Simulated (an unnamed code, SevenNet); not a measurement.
Diamond-structure Si: properties by level of theory

Reference values: lattice constant a 5.421 Å (measured, static lattice: zero-point anharmonic expansion removed; as tabulated in Mejia-Rodriguez and Trickey (2018), arXiv:1807.09216); elastic constant C11 168 GPa (measured, low temperature, zero-point motion not removed; as tabulated in Tanner et al. (2021), arXiv:2110.11888); elastic constant C44 80.2 GPa (measured, low temperature, zero-point motion not removed; as tabulated in Tanner et al. (2021), arXiv:2110.11888).

```csv
level (code),equilibrium lattice constant a (Å),elastic constant C11 (GPa),elastic constant C44 (GPa),Voigt–Reuss–Hill shear modulus (GPa)
SevenNet-l3i5,5.467,142,57.4,48.1
PBEsol (unnamed code),5.434,157,73.5,61.5
r²SCANh (unnamed code),5.437,172,83.2,70.2
```

Differences from the reference values (errors of the level alone only where the reference is corrected to a static lattice):

```tsv
level	lattice constant a (%)	elastic constant C11 (%)	elastic constant C44 (%)
SevenNet-l3i5	+0.85	-15.5	-28
PBEsol	+0.24	-6.5	-8.4
r²SCANh	+0.30	+2.4	+3.7
```

Nearest: lattice constant a, PBEsol or r²SCANh; elastic constant C11, not ranked (one source); elastic constant C44, not ranked (one source).

Machine-learned potentials (SevenNet-l3i5) are trained on DFT data: a solid inside that data is no test of them.

The unnamed code's density-functional and Hartree–Fock values are scalar-relativistic unless marked +SOC, with PAW data made under PBE.

Differences are worked out from the printed values.

Computed values are for the static lattice.

The unnamed code is an electronic-structure program.
